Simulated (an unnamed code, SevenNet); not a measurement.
B20 (FeSi-type) FeSi, formation enthalpy

Reference value: -0.400 ± 0.02 eV/atom (measured, 298 K, copied from a table, unchecked, no zero-point or thermal correction; as tabulated in Wang et al. (2021), doi:10.1038/s41598-021-94550-5).

| level (code) | value (eV/atom) |
|---|---|
| SevenNet-l3i5 | -0.555 |
| LDA (unnamed code) | ___ |
| BLYP (unnamed code) | ___ |
| PBE (unnamed code) | -0.511 |
| PBE-D4 (unnamed code) | -0.644 |
| PBEsol-D3(BJ) (unnamed code) | -0.762 |
| rVV10 (unnamed code) | ___ |
| r²SCAN+rVV10 (unnamed code) | -0.303 |
| PBE0 (unnamed code) | -0.049 |

**Question.** What belongs in the gaps?

**Answer.** 
- LDA (unnamed code), value (eV/atom): -0.707
- BLYP (unnamed code), value (eV/atom): -0.213
- rVV10 (unnamed code), value (eV/atom): -0.417

Differences against the reference: SevenNet-l3i5 -0.155 eV/atom, LDA -0.307 eV/atom, BLYP +0.187 eV/atom, PBE -0.111 eV/atom, PBE-D4 -0.244 eV/atom, PBEsol-D3(BJ) -0.362 eV/atom, rVV10 -0.017 eV/atom, r²SCAN+rVV10 +0.097 eV/atom, PBE0 +0.351 eV/atom.

Once the reference is moved by up to 0.100 eV/atom (a margin picked here for doubts on the reference and the settings, and for temperature and zero-point motion) and values within 0.010 eV/atom count as equal, the nearest can be rVV10 (-0.017 eV/atom), r²SCAN+rVV10 (+0.097 eV/atom) or PBE (-0.111 eV/atom). By the same margin the farthest can be PBEsol-D3(BJ) (-0.362 eV/atom) or PBE0 (+0.351 eV/atom). Within the reference's own bar: rVV10.

The measured value isn't corrected to a static lattice, so vibrations enter the comparison.  Each level is taken at its own relaxed cell. The enthalpies are against bcc Fe and diamond-type Si. In the density-functional runs FeSi was given no magnetic moments and bcc Fe was ferromagnetic. A magnetic state of FeSi could lie lower at some levels, hybrids such as PBE0 above all, and would make their values more negative. Cutoffs and k meshes differ between the levels. The unnamed code's density-functional and Hartree–Fock values are scalar-relativistic unless marked +SOC, with PAW data made under PBE.

Machine-learned potentials (SevenNet-l3i5) are trained on DFT data: a solid inside that data is no test of them.

Differences are worked out from the printed values.
